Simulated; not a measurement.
BaS (rock salt, Fm-3m), plane-wave PAW r²SCAN, all energies at zero smearing, with the estimated change up to a 700 eV cutoff added, with one set of potentials and settings (totals compare only within such a set). Cell of 2 atoms (1 Ba, 1 S): -6875.133 eV.

```tsv
element	reference phase	E (eV/atom)
Ba	Im-3m, 1 atoms in the cell	-5964.4614
S	P2/c, 32 atoms in the cell	-905.8156
```

Formation energy per atom, worked out: (-6875.133 − 1×(-5964.4614) − 1×(-905.8156))/2 = -2.428 eV/atom (-234 kJ per mol of atoms), at 0 K, without zero-point energy or fitted corrections.

Measured, for comparison: ΔH_f (eV/atom) -2.38 [room temperature; 298 K; as given in Yubo Zhang, Daniil A. Kitchaev, Julia Yang et al., npj Computational Materials (2018), doi:10.1038/s41524-018-0065-z] against -2.43. The calculation is for a static lattice.

The cell was relaxed with r²SCAN under the symmetry of its start; phonons on a q-mesh show no instability. The references are the lowest solids computed at this level, not always the standard phases. Spin–orbit coupling is left out wherever it is not named.

Potentials: the later of the program's two PAW sets.
